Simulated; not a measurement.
# C2H3FN2: a spread of methods and bases

How do the results and run time of C2H3FN2 respond when the settings are drawn wide?

The runs use an electronic-structure code, Gaussian basis; the settings change from run to run.

### 1 The molecule

An earlier PBE0-D4 in a triple-zeta def2 set relaxation fixed the geometry.

SMILES `N=CN=CF`, 8 atoms, charge 0, spin multiplicity 1.

Atoms are counted from 1 here; the program's logs count them from 0.

Bond lengths: N1–C2 1.260 Å, N1–H6 1.022 Å, C2–N3 1.406 Å, C2–H7 1.091 Å, N3–C4 1.248 Å, C4–F5 1.336 Å, C4–H8 1.086 Å. Angles: C2–N1–H6 109.4°, N1–C2–N3 122.7°, N1–C2–H7 119.2°, N3–C2–H7 118.1°, C2–N3–C4 121.0°, N3–C4–F5 125.3°, N3–C4–H8 123.6°, F5–C4–H8 111.2°.

### 2 rPW86-PBE/cc-pVTZ-DK

Options: multiplicity 3, D3(BJ) with three-body dispersion, the search for lower states set to off.

Input file in.yaml:

```yaml
crystal:
  periodic: [false, false, false]
  atoms:
    - {symbol: N, position_ang: [0.228609, 2.039845, 0.118864]}
    - {symbol: C, position_ang: [0.349110, 0.794437, 0.269351]}
    - {symbol: N, position_ang: [-0.484708, -0.133392, -0.379966]}
    - {symbol: C, position_ang: [-0.308768, -1.361395, -0.243412]}
    - {symbol: F, position_ang: [0.649960, -1.925782, 0.497077]}
    - {symbol: H, position_ang: [-0.541798, 2.231892, -0.525088]}
    - {symbol: H, position_ang: [1.128067, 0.411493, 0.929826]}
    - {symbol: H, position_ang: [-0.928271, -2.114198, -0.722651]}
basis:
  gaussian: {orbitals: cc-pVTZ-DK}
magnetization: {spin_polarized: true, initial_magnetization: 2}
hamiltonian: {xc: {name: rPW86-PBE}, dispersion: d3bjatm}
scf: {lower_state_search: off}
output: {forces: true}
```

Command:

```bash
$ dft run in.yaml --threads 2 --pin off --events-out ev --progress --plain --max-ram 4352MiB
```

The program printed:

```text
Functional definition: rPW86-PBE
  name "rPW86-PBE"
  cite "Murray, Lee & Langreth, J. Chem. Theory Comput. 5, 2754 (2009) doi:10.1021/ct900365q"
  cite "Perdew, Burke & Ernzerhof, Phys. Rev. Lett. 77, 3865 (1996) doi:10.1103/PhysRevLett.77.3865"
  parent pbe
  exchange = rpw86_x
  correlation = pbe_c
these checks for a lower state are left out or cut short: stability, starts, cluster_reference, orbital_swaps, neighbouring_geometries, increment
1012 factors; their error is unknown
mean field evaluation 1: about -7824.2172 eV, gradient 5.5e1 eV
mean field evaluation 2: about -7705.5023 eV, gradient 1.3e2 eV
mean field evaluation 4: about -7825.7207 eV, gradient 4.9e1 eV
mean field evaluation 8: about -7837.4850 eV, gradient 4.1e0 eV
mean field evaluation 16: about -7837.6465 eV, gradient 1.2e-1 eV
mean field -7837.61594037 eV, -288.0270732817 hartree, gradient 1.2e-6 eV, S^2 2.005574; 0 other end points of the search recorded, 0 dependent functions left out
the calculation of the forces begins
reference -7837.61602761 eV, -288.0270764877 hartree; 20, 18 occupied and 172, 174 virtual orbitals, 1012 factors
Total energy: -7837.75042765 eV, -288.0320155979 hartree
Relativity: scalar
Atom 0 at     0.228609     2.039845     0.118864 Å, force    -0.084629     4.949835    -2.298081 eV/Å
Atom 1 at     0.349110     0.794437     0.269351 Å, force    -0.883454    -6.590622     0.912158 eV/Å
Atom 2 at    -0.484708    -0.133392    -0.379966 Å, force     1.382133     6.343144     0.091043 eV/Å
Atom 3 at    -0.308768    -1.361395    -0.243412 Å, force    -0.766669    -5.061712    -0.777484 eV/Å
Atom 4 at     0.649960    -1.925782     0.497077 Å, force     1.384740    -0.445624     0.825939 eV/Å
Atom 5 at    -0.541798     2.231892    -0.525088 Å, force    -0.604025     0.878385     0.692736 eV/Å
Atom 6 at     1.128067     0.411493     0.929826 Å, force    -0.215213    -0.141054     0.357970 eV/Å
Atom 7 at    -0.928271    -2.114198    -0.722651 Å, force    -0.212884     0.067649     0.195719 eV/Å
Dipole moment:    -0.138768    -0.086684    -0.043831 e Å
Checks for a lower state left out: stability, starts, cluster_reference, orbital_swaps, neighbouring_geometries, increment
```

It took 9 s on 2 threads of Arm Neoverse V1, shared host; peak memory 0.37 GiB.

Largest force 6.712 eV/Å, dipole 0.81 D, ⟨S²⟩ 2.006.

### 3 r2SCAN0/def2-SVPD

Options: density fitting with def2-universal-jkfit, high accuracy.

Edit in.yaml of step 2 so:

```diff
@@ -12,6 +12,5 @@
 basis:
-  gaussian: {orbitals: cc-pVTZ-DK}
-magnetization: {spin_polarized: true, initial_magnetization: 2}
-hamiltonian: {xc: {name: rPW86-PBE}, dispersion: d3bjatm}
-scf: {lower_state_search: off}
+  gaussian: {orbitals: def2-SVPD, fitting: {mean_field: def2-universal-jkfit}}
+hamiltonian: {xc: {name: r2SCAN0}}
+accuracy: high
 output: {forces: true}
```

The command is unchanged.

The program printed:

```text
Functional definition: r2SCAN0
  name "r2SCAN0"
  cite "Bursch, Neugebauer, Ehlert & Grimme, J. Chem. Phys. 156, 134105 (2022) doi:10.1063/5.0086040"
  cite "Furness, Kaplan, Ning, Perdew & Sun, J. Phys. Chem. Lett. 11, 8208 (2020) doi:10.1021/acs.jpclett.0c02405"
  cite "Furness, Kaplan, Ning, Perdew & Sun, J. Phys. Chem. Lett. 11, 9248 (2020) doi:10.1021/acs.jpclett.0c03077"
  parent r2scan
  parameter a = 0.25
  parameter k0 = 0.174
  parameter k1 = 0.065
  parameter a1 = 4.9479
  exchange = (1 - a)*r2scan_x(k0 = k0, k1 = k1, a1 = a1) + a*exact_x
  correlation = r2scan_c
435 factors; integrals over basis functions are off by at most 2.1e-1 eV
mean field evaluation 1: about -7802.8412 eV, gradient 4.9e1 eV
mean field evaluation 2: about -7796.0487 eV, gradient 7.2e1 eV
mean field evaluation 4: about -7807.7799 eV, gradient 2.7e0 eV
mean field evaluation 8: about -7807.7987 eV, gradient 5.0e-2 eV
mean field evaluation 16: about -7807.7987 eV, gradient 3.3e-6 eV
mean field -7807.79871601 eV, -286.9313104972 hartree, gradient 4.3e-8 eV, S^2 0.000000; 0 other end points of the search recorded, 0 dependent functions left out
the calculation of the forces begins
reference -7807.79871677 eV, -286.9313105253 hartree; 19, 19 occupied and 108, 108 virtual orbitals, 435 factors
Total energy: -7807.79871677 eV, -286.9313105253 hartree
Atom 0 at     0.228609     2.039845     0.118864 Å, force    -0.135641    -0.018480    -0.110972 eV/Å
Atom 1 at     0.349110     0.794437     0.269351 Å, force    -0.123095     0.063836    -0.101844 eV/Å
Atom 2 at    -0.484708    -0.133392    -0.379966 Å, force     0.184903     0.022710     0.140819 eV/Å
Atom 3 at    -0.308768    -1.361395    -0.243412 Å, force     0.043891    -0.040254     0.034898 eV/Å
Atom 4 at     0.649960    -1.925782     0.497077 Å, force    -0.102926     0.152625    -0.078138 eV/Å
Atom 5 at    -0.541798     2.231892    -0.525088 Å, force     0.094852     0.007956     0.079133 eV/Å
Atom 6 at     1.128067     0.411493     0.929826 Å, force     0.093257    -0.089030     0.079060 eV/Å
Atom 7 at    -0.928271    -2.114198    -0.722651 Å, force    -0.055239    -0.099364    -0.042957 eV/Å
Dipole moment:    -0.188307    -0.522451    -0.139010 e Å
```

Wall time 7.5 s (2 threads of Arm Neoverse V1, shared host).

Largest force 0.234 eV/Å, dipole 2.75 D.

### 4 wPBEh/STO-3G

Edit in.yaml of step 3 so:

```diff
@@ -12,5 +12,4 @@
 basis:
-  gaussian: {orbitals: def2-SVPD, fitting: {mean_field: def2-universal-jkfit}}
-hamiltonian: {xc: {name: r2SCAN0}}
-accuracy: high
+  gaussian: {orbitals: STO-3G}
+hamiltonian: {xc: {name: wPBEh}}
 output: {forces: true}
```

The command is unchanged.

The program printed:

```text
Functional definition: wPBEh
  name "wPBEh"
  cite "Heyd, Scuseria & Ernzerhof, J. Chem. Phys. 118, 8207 (2003) doi:10.1063/1.1564060"
  cite "Krukau, Vydrov, Izmaylov & Scuseria, J. Chem. Phys. 125, 224106 (2006) doi:10.1063/1.2404663"
  cite "Heyd & Scuseria, J. Chem. Phys. 120, 7274 (2004) doi:10.1063/1.1668634"
  cite "Ernzerhof & Perdew, J. Chem. Phys. 109, 3313 (1998) doi:10.1063/1.476928"
  cite "Perdew, Burke & Ernzerhof, Phys. Rev. Lett. 77, 3865 (1996) doi:10.1103/PhysRevLett.77.3865"
  parent pbe
  parameter a = 0.25
  parameter omega = 0.11/bohr
  exchange = wpbe_x - a*pbe_x_sr(omega) + a*exact_x_sr(omega)
  correlation = pbe_c
398 factors; integrals over basis functions are off by at most 3.0e-5 eV
63 factors; integrals over basis functions are off by at most 1.9e-7 eV
mean field evaluation 1: about -7702.2245 eV, gradient 3.4e1 eV
mean field evaluation 2: about -7692.9863 eV, gradient 6.6e1 eV
mean field evaluation 4: about -7705.9696 eV, gradient 3.1e0 eV
mean field evaluation 8: about -7705.9727 eV, gradient 4.8e-2 eV
mean field -7705.97273710 eV, -283.1892747926 hartree, gradient 2.0e-5 eV, S^2 0.000000; 0 other end points of the search recorded, 0 dependent functions left out
the calculation of the forces begins
reference -7705.97275510 eV, -283.1892754541 hartree; 19, 19 occupied and 9, 9 virtual orbitals, 398 factors
Total energy: -7705.97275510 eV, -283.1892754541 hartree
Atom 0 at     0.228609     2.039845     0.118864 Å, force     1.707509     3.651075     1.271485 eV/Å
Atom 1 at     0.349110     0.794437     0.269351 Å, force     0.932375    -2.118006     0.836191 eV/Å
Atom 2 at    -0.484708    -0.133392    -0.379966 Å, force    -2.571868     3.260893    -1.992013 eV/Å
Atom 3 at    -0.308768    -1.361395    -0.243412 Å, force     0.739508    -3.373977     0.577895 eV/Å
Atom 4 at     0.649960    -1.925782     0.497077 Å, force     1.280253    -0.822972     0.988888 eV/Å
Atom 5 at    -0.541798     2.231892    -0.525088 Å, force    -1.780552     0.167504    -1.482918 eV/Å
Atom 6 at     1.128067     0.411493     0.929826 Å, force     0.558747    -0.223281     0.470194 eV/Å
Atom 7 at    -0.928271    -2.114198    -0.722651 Å, force    -0.865973    -0.541237    -0.669722 eV/Å
Dipole moment:    -0.071193    -0.467159    -0.054151 e Å
```

It took 0.8 s on 2 threads of Arm Neoverse V1, shared host.

Largest force 4.606 eV/Å, dipole 2.28 D.

### 5 SPW92/def2-SVP

This run has charge -1, multiplicity 2, atoms shaken by 0.08 Å, a grid of angular degree 47, high accuracy.

Input file in.yaml:

```yaml
crystal:
  periodic: [false, false, false]
  atoms:
    - {symbol: N, position_ang: [0.230237, 2.005660, 0.116124]}
    - {symbol: C, position_ang: [0.425111, 0.784049, 0.295959]}
    - {symbol: N, position_ang: [-0.397796, -0.222654, -0.382377]}
    - {symbol: C, position_ang: [-0.230147, -1.412139, -0.221661]}
    - {symbol: F, position_ang: [0.752805, -1.994929, 0.547346]}
    - {symbol: H, position_ang: [-0.581886, 2.157764, -0.581645]}
    - {symbol: H, position_ang: [1.280481, 0.481568, 1.041694]}
    - {symbol: H, position_ang: [-1.093612, -1.979312, -0.651713]}
basis:
  gaussian: {orbitals: def2-SVP, final_grid: {core_spheres: 20, valence_spheres: 16, degree: 47}}
total_charge: -1
magnetization: {spin_polarized: true, initial_magnetization: 1}
hamiltonian: {xc: {name: SPW92}}
accuracy: high
output: {forces: true}
```

The command is unchanged.

The program printed:

```text
Functional definition: SPW92
  name "SPW92"
  cite "Dirac, Proc. Camb. Phil. Soc. 26, 376 (1930) doi:10.1017/S0305004100016108"
  cite "Slater, Phys. Rev. 81, 385 (1951) doi:10.1103/PhysRev.81.385"
  cite "Perdew & Wang, Phys. Rev. B 45, 13244 (1992) doi:10.1103/PhysRevB.45.13244"
  exchange = slater_x
  correlation = pw_c
2010 factors; integrals over basis functions are off by at most 7.6e-9 eV
mean field evaluation 1: about -7741.6092 eV, gradient 4.5e1 eV
mean field evaluation 2: about -7605.1681 eV, gradient 1.3e2 eV
mean field evaluation 4: about -7748.4108 eV, gradient 2.1e1 eV
mean field evaluation 8: about -7750.5330 eV, gradient 5.2e-1 eV
mean field evaluation 16: about -7750.5264 eV, gradient 1.8e-4 eV
mean field -7750.52643621 eV, -284.8265930352 hartree, gradient 8.9e-8 eV, S^2 0.751676; 0 other end points of the search recorded, 0 dependent functions left out
the calculation of the forces begins
reference -7750.52643905 eV, -284.8265931396 hartree; 20, 19 occupied and 65, 66 virtual orbitals, 2010 factors
Total energy: -7750.52643905 eV, -284.8265931396 hartree
Atom 0 at     0.230237     2.005660     0.116124 Å, force    -1.140298     5.453908    -1.173647 eV/Å
Atom 1 at     0.425111     0.784049     0.295959 Å, force    -1.094022    -5.929361    -0.743779 eV/Å
Atom 2 at    -0.397796    -0.222654    -0.382377 Å, force     2.272989     9.217641     1.837705 eV/Å
Atom 3 at    -0.230147    -1.412139    -0.221661 Å, force    -0.482448    -6.309241    -0.725740 eV/Å
Atom 4 at     0.752805    -1.994929     0.547346 Å, force    -0.202319    -0.397455     0.199212 eV/Å
Atom 5 at    -0.581886     2.157764    -0.581645 Å, force     1.107020    -0.545658     0.993307 eV/Å
Atom 6 at     1.280481     0.481568     1.041694 Å, force    -1.127975    -0.087948    -1.022546 eV/Å
Atom 7 at    -1.093612    -1.979312    -0.651713 Å, force     0.667053    -1.401886     0.635489 eV/Å
Dipole moment:    -0.063682    -0.600276    -0.000887 e Å
```

Run time: 3 s. Hardware: 2 threads of Arm Neoverse V1, shared host.

Largest force 9.670 eV/Å, ⟨S²⟩ 0.752.

### 6 B2PLYP/aug-cc-pVTZ

Options: density fitting with def2-universal-jkfit.

Input file in.yaml:

```yaml
crystal:
  periodic: [false, false, false]
  atoms:
    - {symbol: N, position_ang: [0.228609, 2.039845, 0.118864]}
    - {symbol: C, position_ang: [0.349110, 0.794437, 0.269351]}
    - {symbol: N, position_ang: [-0.484708, -0.133392, -0.379966]}
    - {symbol: C, position_ang: [-0.308768, -1.361395, -0.243412]}
    - {symbol: F, position_ang: [0.649960, -1.925782, 0.497077]}
    - {symbol: H, position_ang: [-0.541798, 2.231892, -0.525088]}
    - {symbol: H, position_ang: [1.128067, 0.411493, 0.929826]}
    - {symbol: H, position_ang: [-0.928271, -2.114198, -0.722651]}
basis:
  gaussian: {orbitals: aug-cc-pVTZ, fitting: {mean_field: def2-universal-jkfit}}
hamiltonian: {xc: {name: B2PLYP}}
output: {forces: true}
```

The command is unchanged.

The program printed:

```text
Functional definition: B2PLYP
  name "B2PLYP"
  cite "Grimme, J. Chem. Phys. 124, 034108 (2006) doi:10.1063/1.2148954"
  cite "Becke, Phys. Rev. A 38, 3098 (1988) doi:10.1103/PhysRevA.38.3098"
  cite "Lee, Yang & Parr, Phys. Rev. B 37, 785 (1988) doi:10.1103/PhysRevB.37.785"
  parameter a = 0.53
  parameter c = 0.27
  exchange = (1 - a)*b88_x + a*exact_x
  correlation = (1 - c)*lyp_c + c*(mp2_os + mp2_ss)
435 factors; integrals over basis functions are off by at most 8.9e-1 eV
mean field evaluation 1: about -7801.6338 eV, gradient 5.5e1 eV
mean field evaluation 2: about -7801.6334 eV, gradient 5.5e1 eV
mean field evaluation 4: about -7807.3470 eV, gradient 8.2e0 eV
mean field evaluation 8: about -7807.5030 eV, gradient 8.1e-2 eV
mean field evaluation 16: about -7807.5029 eV, gradient 4.8e-5 eV
mean field -7807.50293562 eV, -286.9204407683 hartree, gradient 4.8e-6 eV, S^2 0.000000; 0 other end points of the search recorded, 0 dependent functions left out
5 core orbitals not correlated: weight in the atoms' cores, before any rotation towards them, 1.000 or more for the frozen orbitals, at most 0.000 for the correlated occupied ones
reference -7807.50310692 eV, -286.9204470636 hartree; 14, 14 occupied and 280, 280 virtual orbitals, 435 factors
second order -32.29172991 eV of doubles, -0.00000000 eV of singles
the calculation of the forces begins
Total energy: -7816.22187399 eV, -287.2408558438 hartree
Atom 0 at     0.228609     2.039845     0.118864 Å, force    -0.092916     0.474396    -0.096495 eV/Å
Atom 1 at     0.349110     0.794437     0.269351 Å, force     0.328471    -0.307662     0.283360 eV/Å
Atom 2 at    -0.484708    -0.133392    -0.379966 Å, force    -0.208272     0.193927    -0.161934 eV/Å
Atom 3 at    -0.308768    -1.361395    -0.243412 Å, force    -0.399532    -0.315964    -0.307356 eV/Å
Atom 4 at     0.649960    -1.925782     0.497077 Å, force     0.346119    -0.213705     0.267675 eV/Å
Atom 5 at    -0.541798     2.231892    -0.525088 Å, force     0.038319     0.019570     0.032082 eV/Å
Atom 6 at     1.128067     0.411493     0.929826 Å, force    -0.109710     0.045899    -0.092243 eV/Å
Atom 7 at    -0.928271    -2.114198    -0.722651 Å, force     0.097521     0.103540     0.074911 eV/Å
Dipole moment:    -0.179787    -0.518841    -0.132285 e Å
```

Wall time 20 s (2 threads of Arm Neoverse V1, shared host); peak memory 0.71 GiB.

Largest force 0.595 eV/Å, dipole 2.71 D.

### 7 B2PLYP/cc-pVTZ

Edit in.yaml of step 6 so:

```diff
@@ -12,3 +12,3 @@
 basis:
-  gaussian: {orbitals: aug-cc-pVTZ, fitting: {mean_field: def2-universal-jkfit}}
+  gaussian: {orbitals: cc-pVTZ}
 hamiltonian: {xc: {name: B2PLYP}}
```

The command is unchanged.

The program printed:

```text
Functional definition: B2PLYP
  name "B2PLYP"
  cite "Grimme, J. Chem. Phys. 124, 034108 (2006) doi:10.1063/1.2148954"
  cite "Becke, Phys. Rev. A 38, 3098 (1988) doi:10.1103/PhysRevA.38.3098"
  cite "Lee, Yang & Parr, Phys. Rev. B 37, 785 (1988) doi:10.1103/PhysRevB.37.785"
  parameter a = 0.53
  parameter c = 0.27
  exchange = (1 - a)*b88_x + a*exact_x
  correlation = (1 - c)*lyp_c + c*(mp2_os + mp2_ss)
1143 factors; integrals over basis functions are off by at most 9.7e-4 eV
mean field evaluation 1: about -7802.1347 eV, gradient 5.1e1 eV
mean field evaluation 2: about -7802.2978 eV, gradient 5.1e1 eV
mean field evaluation 4: about -7807.2512 eV, gradient 7.0e0 eV
mean field evaluation 8: about -7807.3698 eV, gradient 7.8e-1 eV
mean field evaluation 16: about -7807.3710 eV, gradient 1.2e-4 eV
mean field -7807.37102986 eV, -286.9155933213 hartree, gradient 2.4e-6 eV, S^2 0.000000; 0 other end points of the search recorded, 0 dependent functions left out
5 core orbitals not correlated: weight in the atoms' cores, before any rotation towards them, 1.000 or more for the frozen orbitals, at most 0.000 for the correlated occupied ones
reference -7807.37116241 eV, -286.9155981923 hartree; 14, 14 occupied and 173, 173 virtual orbitals, 1143 factors
second order -31.68407082 eV of doubles, -0.00000000 eV of singles
the calculation of the forces begins
Total energy: -7815.92586153 eV, -287.2299775864 hartree
Atom 0 at     0.228609     2.039845     0.118864 Å, force    -0.053895     0.469945    -0.062747 eV/Å
Atom 1 at     0.349110     0.794437     0.269351 Å, force     0.291422    -0.268464     0.249520 eV/Å
Atom 2 at    -0.484708    -0.133392    -0.379966 Å, force    -0.228584     0.172703    -0.177494 eV/Å
Atom 3 at    -0.308768    -1.361395    -0.243412 Å, force    -0.295378    -0.326356    -0.226637 eV/Å
Atom 4 at     0.649960    -1.925782     0.497077 Å, force     0.267431    -0.178717     0.207437 eV/Å
Atom 5 at    -0.541798     2.231892    -0.525088 Å, force     0.034795    -0.023441     0.030603 eV/Å
Atom 6 at     1.128067     0.411493     0.929826 Å, force    -0.108909     0.044306    -0.092044 eV/Å
Atom 7 at    -0.928271    -2.114198    -0.722651 Å, force     0.093118     0.110025     0.071362 eV/Å
Dipole moment:    -0.179710    -0.503915    -0.133078 e Å
```

Run time: 13 s. Hardware: 2 threads of Arm Neoverse V1, shared host; peak memory 0.6 GiB.

Largest force 0.495 eV/Å, dipole 2.65 D.

### 8 PBEsol/def2-SVPD

This run has multiplicity 3, restricted open-shell orbitals, a grid of angular degree 11, finite nuclei, D3(BJ) dispersion.

Edit in.yaml of step 7 so:

```diff
@@ -12,4 +12,4 @@
 basis:
-  gaussian: {orbitals: cc-pVTZ}
-hamiltonian: {xc: {name: B2PLYP}}
-output: {forces: true}
+  gaussian: {orbitals: def2-SVPD, final_grid: {core_spheres: 5, valence_spheres: 4, degree: 11}, nuclear_model: gaussian}
+magnetization: {spin_polarized: false, initial_magnetization: 2}
+hamiltonian: {xc: {name: PBEsol}, dispersion: d3bj}
```

Launched as before.

The program printed:

```text
Functional definition: PBEsol
  name "PBEsol"
  cite "Perdew et al., Phys. Rev. Lett. 100, 136406 (2008) doi:10.1103/PhysRevLett.100.136406"
  cite "Perdew, Burke & Ernzerhof, Phys. Rev. Lett. 77, 3865 (1996) doi:10.1103/PhysRevLett.77.3865"
  parent pbesol
  exchange = pbesol_x
  correlation = pbesol_c
1065 factors; their error is unknown
mean field evaluation 1: about -7765.4631 eV, gradient 5.4e1 eV
mean field evaluation 2: about -7721.2031 eV, gradient 1.2e2 eV
mean field evaluation 4: about -7769.0021 eV, gradient 3.7e1 eV
mean field evaluation 8: about -7772.7190 eV, gradient 5.5e0 eV
mean field evaluation 16: about -7772.7980 eV, gradient 1.7e-1 eV
mean field evaluation 32: about -7772.7381 eV, gradient 1.8e-3 eV
mean field evaluation 64: about -7772.6727 eV, gradient 1.4e0 eV
mean field evaluation 96: about -7772.7148 eV, gradient 1.6e0 eV
mean field -7772.73813505 eV, -285.6428579118 hartree, gradient 2.8e-6 eV, S^2 2.000000; 8 other end points of the search recorded, 0 dependent functions left out
reference -7772.73817136 eV, -285.6428592462 hartree; 20, 18 occupied and 107, 109 virtual orbitals, 1065 factors
Total energy: -7772.78533701 eV, -285.6445925522 hartree
```

It took 10 s on 2 threads of Arm Neoverse V1, shared host; peak memory 0.27 GiB.

[end of part 1 of 2]
